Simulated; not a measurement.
# C₅H₈O: one molecule under many settings, part 2 of 2

Gaussian basis; the settings change from run to run. Earlier steps stand in the parts before.

### 7 revPBE/def2-SVP

Set apart from the defaults: atoms shaken by 0.08 Å, density fitting with def2-universal-jkfit, relativity set to scalar.

in.yaml

```yaml
crystal:
  periodic: [false, false, false]
  atoms:
    - {symbol: C, position_ang: [-0.126757, 0.501866, 1.183096]}
    - {symbol: C, position_ang: [-1.470504, 0.257303, 0.867906]}
    - {symbol: O, position_ang: [-1.525421, -0.230659, -0.533197]}
    - {symbol: C, position_ang: [-0.450459, -0.202126, -1.169266]}
    - {symbol: C, position_ang: [0.629829, -0.663279, -0.661236]}
    - {symbol: C, position_ang: [0.955918, 0.310256, 0.760118]}
    - {symbol: H, position_ang: [-0.277146, 1.175932, 2.326836]}
    - {symbol: H, position_ang: [-2.323568, 0.417585, 1.422478]}
    - {symbol: H, position_ang: [-0.380884, 0.970810, -1.677199]}
    - {symbol: H, position_ang: [-0.653145, -1.060702, -2.278803]}
    - {symbol: H, position_ang: [1.513107, -0.718988, -1.185732]}
    - {symbol: H, position_ang: [0.539118, -1.625116, -0.312617]}
    - {symbol: H, position_ang: [1.642479, -0.097514, 1.284060]}
    - {symbol: H, position_ang: [1.572034, 1.139193, 0.178313]}
basis:
  gaussian: {orbitals: def2-SVP, fitting: {mean_field: def2-universal-jkfit}}
hamiltonian: {xc: {name: revPBE}, pseudopotentials: {relativity: scalar}}
```

Command:

```console
> dft run in.yaml --threads 4 --pin off --events-out ev --progress --plain --max-ram 10444MiB
```

Standard output:

```text
Functional definition: revPBE
  name "revPBE"
  cite "Zhang & Yang, Phys. Rev. Lett. 80, 890 (1998) doi:10.1103/PhysRevLett.80.890"
  cite "Perdew, Burke & Ernzerhof, Phys. Rev. Lett. 77, 3865 (1996) doi:10.1103/PhysRevLett.77.3865"
  parameter kappa = 1.245
  parameter beta = 0.06672455060314922
  exchange = pbe_x(kappa = kappa, mu = beta*pi^2/3)
  correlation = pbe_c(beta = beta)
596 factors; integrals over basis functions are off by at most 3.4e-1 eV
mean field evaluation 1: about -7332.8599 eV, gradient 8.0e1 eV
mean field evaluation 2: about -7289.9686 eV, gradient 1.5e2 eV
mean field evaluation 4: about -7347.3189 eV, gradient 2.6e1 eV
mean field evaluation 8: about -7349.1696 eV, gradient 1.8e-1 eV
mean field evaluation 16: about -7349.1653 eV, gradient 7.2e-5 eV
mean field -7349.16529237 eV, -270.0768430516 hartree, gradient 7.2e-5 eV, S^2 0.000000; 0 other end points of the search recorded, 0 dependent functions left out
reference -7349.16533444 eV, -270.0768445976 hartree; 23, 23 occupied and 101, 101 virtual orbitals, 596 factors
Total energy: -7349.16533444 eV, -270.0768445976 hartree
Relativity: scalar
```

Run time: 0.8 s. Hardware: 4 threads of Arm Neoverse V2, shared host.

### 8 B97M-V/cc-pVTZ

This run has the search for lower states set to light.

in.yaml

```yaml
crystal:
  periodic: [false, false, false]
  atoms:
    - {symbol: C, position_ang: [-0.233918, 0.565590, 1.294848]}
    - {symbol: C, position_ang: [-1.416947, 0.273270, 0.759741]}
    - {symbol: O, position_ang: [-1.617295, -0.236504, -0.476469]}
    - {symbol: C, position_ang: [-0.470867, -0.208659, -1.315444]}
    - {symbol: C, position_ang: [0.777364, -0.661456, -0.587123]}
    - {symbol: C, position_ang: [1.050833, 0.268038, 0.588174]}
    - {symbol: H, position_ang: [-0.217596, 0.992465, 2.290059]}
    - {symbol: H, position_ang: [-2.354872, 0.417746, 1.283495]}
    - {symbol: H, position_ang: [-0.339386, 0.816551, -1.686333]}
    - {symbol: H, position_ang: [-0.707541, -0.854929, -2.161490]}
    - {symbol: H, position_ang: [1.618311, -0.685743, -1.284881]}
    - {symbol: H, position_ang: [0.621582, -1.682775, -0.226496]}
    - {symbol: H, position_ang: [1.760999, -0.196299, 1.279841]}
    - {symbol: H, position_ang: [1.529354, 1.192713, 0.242069]}
basis:
  gaussian: {orbitals: cc-pVTZ}
hamiltonian: {xc: {name: B97M-V}}
scf: {lower_state_search: light}
output: {forces: true}
```

The command is unchanged.

Standard output, cut to the lines that bear on the results:

```text
Functional definition: B97M-V
  name "B97M-V"
  cite "Mardirossian & Head-Gordon, J. Chem. Phys. 142, 074111 (2015) doi:10.1063/1.4907719"
  cite "Becke, J. Chem. Phys. 107, 8554 (1997) doi:10.1063/1.475007"
  cite "Vydrov & Van Voorhis, J. Chem. Phys. 133, 244103 (2010) doi:10.1063/1.3521275"
  # Of w^i u^j: cxij and so on, Table III.
[...]
  gx(w, u) = cx00 + cx01*u + cx02*u^2 + (cx10 + cx11*u)*w
  gss(w, u) = css00 + css02*u^2 + css10*w + (css32*w^3 + css42*w^4)*u^2
  gos(w, u) = cos00 + cos01*u + cos03*u^3 + cos10*w + cos32*w^3*u^2
[...]
      + integral(e_c_pw_mod_opposite_spin*gos(b97_w_opposite, b97_u_opposite)) + vv10(b, c)
1467 factors; their error is unknown
[...]
mean field -7364.04221313 eV, -270.6235598055 hartree, gradient 7.8e-5 eV, S^2 0.000000; 0 other end points of the search recorded, 0 dependent functions left out
[...]
Atom 4 at     0.777364    -0.661456    -0.587123 Å, force     0.047611    -0.090648    -0.058195 eV/Å
Atom 5 at     1.050833     0.268038     0.588174 Å, force     0.078315     0.052810     0.078949 eV/Å
Atom 6 at    -0.217596     0.992465     2.290059 Å, force     0.005685    -0.089219    -0.208303 eV/Å
Atom 7 at    -2.354872     0.417746     1.283495 Å, force     0.204523    -0.048260    -0.150306 eV/Å
Atom 8 at    -0.339386     0.816551    -1.686333 Å, force    -0.018000    -0.171783     0.065625 eV/Å
Atom 9 at    -0.707541    -0.854929    -2.161490 Å, force     0.028808     0.154023     0.183866 eV/Å
Atom 10 at     1.618311    -0.685743    -1.284881 Å, force    -0.159149    -0.012751     0.132128 eV/Å
Atom 11 at     0.621582    -1.682775    -0.226496 Å, force     0.021708     0.182366    -0.061904 eV/Å
Atom 12 at     1.760999    -0.196299     1.279841 Å, force    -0.108351     0.095430    -0.133183 eV/Å
Atom 13 at     1.529354     1.192713     0.242069 Å, force    -0.055086    -0.160821     0.053318 eV/Å
Dipole moment:     0.240376     0.006765    -0.069736 e Å
```

It took 11 s on 4 threads of Arm Neoverse V2, shared host.

Largest force 0.296 eV/Å, dipole 1.20 D.

### 9 RPBE/def2-SVPD

Set apart from the defaults: D4 dispersion, relativity set to none.

in.yaml, as its differences from that of step 8:

```diff
@@ -18,5 +18,4 @@
 basis:
-  gaussian: {orbitals: cc-pVTZ}
-hamiltonian: {xc: {name: B97M-V}}
-scf: {lower_state_search: light}
+  gaussian: {orbitals: def2-SVPD}
+hamiltonian: {xc: {name: RPBE}, dispersion: d4, pseudopotentials: {relativity: none}}
 output: {forces: true}
```

Same command.

Standard output:

```text
Functional definition: RPBE
  name "RPBE"
  cite "Hammer, Hansen & Nørskov, Phys. Rev. B 59, 7413 (1999) doi:10.1103/PhysRevB.59.7413"
  cite "Perdew, Burke & Ernzerhof, Phys. Rev. Lett. 77, 3865 (1996) doi:10.1103/PhysRevLett.77.3865"
  parameter kappa = 0.804
  parameter beta = 0.06672455060314922
  exchange = rpbe_x(kappa = kappa, mu = beta*pi^2/3)
  correlation = pbe_c(beta = beta)
1542 factors; their error is unknown
mean field evaluation 1: about -7346.4467 eV, gradient 6.5e1 eV
mean field evaluation 2: about -7327.7489 eV, gradient 1.1e2 eV
mean field evaluation 4: about -7357.2387 eV, gradient 5.3e0 eV
mean field evaluation 8: about -7357.3067 eV, gradient 2.8e-1 eV
mean field evaluation 16: about -7357.2042 eV, gradient 9.4e-4 eV
mean field -7357.20420576 eV, -270.3722676695 hartree, gradient 1.9e-5 eV, S^2 0.000000; 0 other end points of the search recorded, 0 dependent functions left out
the calculation of the forces begins
reference -7357.20425525 eV, -270.3722694883 hartree; 23, 23 occupied and 164, 164 virtual orbitals, 1542 factors
Total energy: -7358.42542314 eV, -270.4171465806 hartree
Atom 0 at    -0.233918     0.565590     1.294848 Å, force     0.784640     0.215362     0.324767 eV/Å
Atom 1 at    -1.416947     0.273270     0.759741 Å, force    -0.741665    -0.063268    -0.006834 eV/Å
Atom 2 at    -1.617295    -0.236504    -0.476469 Å, force    -0.614890    -0.276294    -0.332612 eV/Å
Atom 3 at    -0.470867    -0.208659    -1.315444 Å, force     0.150670    -0.082061    -0.180861 eV/Å
Atom 4 at     0.777364    -0.661456    -0.587123 Å, force     0.073375     0.021261     0.007473 eV/Å
Atom 5 at     1.050833     0.268038     0.588174 Å, force    -0.037199    -0.018289     0.004147 eV/Å
Atom 6 at    -0.217596     0.992465     2.290059 Å, force     0.014786     0.210541     0.495207 eV/Å
Atom 7 at    -2.354872     0.417746     1.283495 Å, force    -0.469455     0.067927     0.273714 eV/Å
Atom 8 at    -0.339386     0.816551    -1.686333 Å, force     0.063207     0.460506    -0.171649 eV/Å
Atom 9 at    -0.707541    -0.854929    -2.161490 Å, force    -0.100713    -0.280339    -0.401936 eV/Å
Atom 10 at     1.618311    -0.685743    -1.284881 Å, force     0.368938    -0.025120    -0.311453 eV/Å
Atom 11 at     0.621582    -1.682775    -0.226496 Å, force    -0.064995    -0.445786     0.143764 eV/Å
Atom 12 at     1.760999    -0.196299     1.279841 Å, force     0.336154    -0.190722     0.308386 eV/Å
Atom 13 at     1.529354     1.192713     0.242069 Å, force     0.237147     0.406283    -0.152114 eV/Å
Dipole moment:     0.265307     0.009274    -0.074753 e Å
```

It took 1.9 s on 4 threads of Arm Neoverse V2, shared host.

Largest force 0.876 eV/Å, dipole 1.32 D.

### 10 PBE0/def2-mTZVPP

This run has charge -1, multiplicity 2, D3(BJ) dispersion.

in.yaml, as its differences from that of step 9:

```diff
@@ -18,4 +18,5 @@
 basis:
-  gaussian: {orbitals: def2-SVPD}
-hamiltonian: {xc: {name: RPBE}, dispersion: d4, pseudopotentials: {relativity: none}}
-output: {forces: true}
+  gaussian: {orbitals: def2-mTZVPP}
+total_charge: -1
+magnetization: {spin_polarized: true, initial_magnetization: 1}
+hamiltonian: {xc: {name: PBE0}, dispersion: d3bj}
```

Same command.

Standard output:

```text
Functional definition: PBE0
  name "PBE0"
  cite "Adamo & Barone, J. Chem. Phys. 110, 6158 (1999) doi:10.1063/1.478522"
  cite "Perdew, Burke & Ernzerhof, Phys. Rev. Lett. 77, 3865 (1996) doi:10.1103/PhysRevLett.77.3865"
  parent pbe
  parameter a = 0.25
  parameter kappa = 0.804
  parameter beta = 0.06672455060314922
  exchange = (1 - a)*pbe_x(kappa = kappa, mu = beta*pi^2/3) + a*exact_x
  correlation = pbe_c(beta = beta)
1535 factors; their error is unknown
mean field evaluation 1: about -7345.9559 eV, gradient 3.7e1 eV
mean field evaluation 2: about -7334.0294 eV, gradient 5.6e1 eV
mean field evaluation 4: about -7352.5691 eV, gradient 3.3e0 eV
mean field evaluation 8: about -7352.6332 eV, gradient 3.3e-1 eV
mean field evaluation 16: about -7352.6251 eV, gradient 3.1e-3 eV
mean field evaluation 32: about -7352.5066 eV, gradient 1.3e0 eV
mean field -7352.62512975 eV, -270.2039897300 hartree, gradient 2.3e-5 eV, S^2 0.753666; 2 other end points of the search recorded, 0 dependent functions left out
reference -7352.62515815 eV, -270.2039907738 hartree; 24, 23 occupied and 135, 136 virtual orbitals, 1535 factors
Total energy: -7352.89219343 eV, -270.2138041391 hartree
```

Wall time 3.7 s (4 threads of Arm Neoverse V2, shared host).

⟨S²⟩ 0.754.

### 11 All runs side by side

```tsv
level	charge	multiplicity	geometry	functions	energy (eV)	time
RPA/pcseg-2	0	1	scaled	292	-7335.438	5.5 s
r2SCANh/x2c-TZVPPall	0	3	scaled	298	-7355.285	14 s
RPA/def2-mTZVP	0	1	relaxed	143	-7351.083	6 s
MP2/aug-pcseg-2	0	1	relaxed	460	-7346.678	47 s
PBE0-DH/def2-TZVPD	0	1	relaxed	297	-7356.221	21 s
revPBE/def2-SVP	0	1	shaken	124	-7349.165	0.8 s
B97M-V/cc-pVTZ	0	1	relaxed	292	-7364.042	11 s
RPBE/def2-SVPD	0	1	relaxed	187	-7358.425	1.9 s
PBE0/def2-mTZVPP	-1	2	relaxed	159	-7352.892	3.7 s
```

### 12 Outcome

What follows sums up all 2 parts.

| quantity | value |
| --- | --- |
| runs | 9 |
| quickest | revPBE/def2-SVP, 0.8 s |
| slowest | MP2/aug-pcseg-2, 47 s |
| spread of total energies, same state and geometry | 17.4 eV |
| dipole, same state and geometry | 1.20 to 1.39 D |

In words: Run time spans a factor of 59, from revPBE/def2-SVP to MP2/aug-pcseg-2. The jobs differ in tasks and options as well as level. Total energies at one charge and spin differ by 17 eV between levels, so only differences within one level mean anything. At the PBE0-D4/def2-TZVP geometry and in the same state, runs without warnings or point charges leave forces up to 0.88 eV/Å (RPBE/def2-SVPD). At that geometry and state the dipole changes by 15 % between the lowest and highest value.
